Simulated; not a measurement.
With the unnamed program at the PBEsol level (PAW), CuI in the zinc blende structure (F-43m) relaxes to a = 5.939 Å. I has 4 nearest neighbours from 2.57 Å (tetrahedral); Cu has 4 nearest neighbours from 2.57 Å (tetrahedral). Its formation energy from the elements is -0.11 eV/atom, with no fitted shifts.

It is gapped at this level: 1.17 eV (direct). The valence maximum lies at Γ and the conduction minimum at Γ. HSE06 on the same cell gives 2.76 eV. Gap from PBEsol with spin–orbit coupling: 1.00 eV. The electron mass is 0.14 mₑ (isotropic).

An equation-of-state fit gives a bulk modulus of 49.3 GPa. The relaxed-ion elastic constants in GPa are C11 = 62.4, C12 = 42.9, C44 = 24.1. The elastic constants imply a Debye temperature near 188 K. Perturbation theory gives ε∞ = 6.70. Born charges are I -1.00, Cu +1.00 e.

Measured, for comparison: gap (eV) 3.12 [temperature not stated; as given in arXiv:2211.14644] against 1.17 (1.00 with spin–orbit coupling); HSE06 2.76; a (Å) 6.053 [temperature not stated; as given in arXiv:2305.18931] against 5.939; B₀ (GPa) 36.6 [temperature not stated; as given in Abhijith M. Gopakumar, M. K. Gupta, R. Mittal et al., Physical Chemistry Chemical Physics (2017), arXiv:1612.07068] against 49.3. The calculation is for a static lattice.

The PBEsol relaxation kept the symmetry of its start. No spin polarisation was allowed. The references are the lowest solids computed at this level, not always the standard phases. Scalar-relativistic: spin–orbit coupling is off unless named, which matters more the heavier the elements.

Potentials: the later of the program's two PAW sets.
